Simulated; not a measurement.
**Work function of some solids**

Method: r²SCAN (plane waves, PAW), on relaxed but unreconstructed 1×1 slabs. Clean Pt (100) and Ir (100) reconstruct in nature, so that their deviations can also hold the effect of the different surface structure. References are measured values at room or unstated temperature, uncorrected, so that the deviations hold thermal and zero-point effects besides the level's error. The table is a random draw of 14 from 40 values with such references.

Values in eV.

```
solid                reference  r²SCAN  deviation (eV)
------------  ----------------  ------  --------------
fcc Rh (100)   5.3 (5.11–5.30)    5.09           -0.21
fcc Al (100)  4.31 (4.31–4.42)    4.31            0.00
fcc Rh (111)  5.46 (5.30–5.46)    5.13           -0.33
bcc W (211)              4.76†    4.35           -0.41
fcc Cu (110)              4.56    4.44           -0.12
bcc Nb (111)             4.08†    3.83           -0.25
fcc Ir (100)             5.96†    5.64           -0.32
fcc Ir (111)             5.78†    5.53           -0.25
bcc Fe (100)             4.75†    3.74           -1.01
fcc Al (110)  4.23 (4.06–4.23)    4.07           -0.16
fcc Pd (110)  5.07 (5.07–5.20)    4.80           -0.27
bcc W (111)              4.47†    4.20           -0.27
fcc Pt (100)  5.75 (5.70–5.90)    5.73          -0.020
fcc Ag (100)              4.36    4.22           -0.14
```

Over these 14 values the mean deviation is -0.27 eV, the mean absolute deviation 0.27 eV (median 0.25 eV), and the worst case bcc Fe (100) at -1.01 eV (its reference is marked and can be at fault), while the 8 unmarked rows have a mean absolute deviation of 0.16 eV; the value is too low in 13 of 14 cases. Over all 40 the mean deviation is -0.27 eV and the mean absolute deviation 0.28 eV (median 0.25 eV).

Spin–orbit coupling is left out, also for the solids with elements from indium on (bcc W, fcc Ir, fcc Pt); its size isn't shown.

† marks references with one source in our tables, § those from which another value on file, of any temperature, differs by over 15 %.

Brackets give the range of our sources, which can hold other temperatures.

Differences are worked out from the printed values.

Each level is taken at its own relaxed cell. The program's density-functional and Hartree–Fock values are scalar-relativistic unless marked +SOC, with PAW data made under PBE.

Not in this set, of the solids of all kinds but layered and molecular ones with a reference value in our tables and a result at some level: 6 for no value at r²SCAN (not run, a failed fit, an unstable or unbound cell, or a value held back for tests); 2 for a structure that the level left (r²SCAN); 1 for a run that failed a test (r²SCAN). These can be a level's worst cases. The metals Ce to Yb are counted apart.

References as tabulated in Patra et al. (2017), arXiv:1702.08515; Tran et al. (2019), arXiv:1902.07811.

The program is a first-principles code.
